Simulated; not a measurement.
# Computed properties of Nb

Nb:
```yaml
crystal:
  lattice:
    - [-1.63335, 1.63335, 1.63335]
    - [1.63335, -1.63335, 1.63335]
    - [1.63335, 1.63335, -1.63335]
  atoms:
    - { symbol: Nb, position: [0.00000, 0.00000, 0.00000] }
```

Space group Im-3m (No. 229), bcc (W type); conventional cell a = 3.2667 Å, b = 3.2667 Å, c = 3.2667 Å, α = 90.00°, β = 90.00°, γ = 90.00°.

Method: the unnamed program at the PBE+D3(BJ) level (PAW). Geometry: relaxed at this level of theory. Other levels are named where they apply.

**Cell and energy**

```json
{
  "volume_per_atom": "17.43 Å³",
  "density": "8.85 g/cm³"
}
```

**Electronic structure**

```json
{
  "electronic_character": "metallic (no gap)",
  "Density of states at the Fermi level": "1.4 states/eV per atom (mean over ±0.08 eV)"
}
```

Measured values beside these (the calculation is for a static lattice, so differences also hold thermal and zero-point effects unless the basis says static lattice):

| quantity | measured | PBE+D3(BJ) | basis and source |
|---|---|---|---|
| a (Å) | 3.294 | 3.267 | static lattice; 0 K; static lattice: zero-point anharmonic expansion removed; as given in Daniel Mejia-Rodriguez, S. B. Trickey, Physical review. B. (2018), arXiv:1807.09216 |

The PBE+D3(BJ) relaxation kept the symmetry of its start. No spin polarisation was allowed. The pairwise dispersion correction was not fitted to metals. Scalar-relativistic: spin–orbit coupling is off unless named, which matters more the heavier the elements.

Potentials: the earlier of the program's two PAW sets.
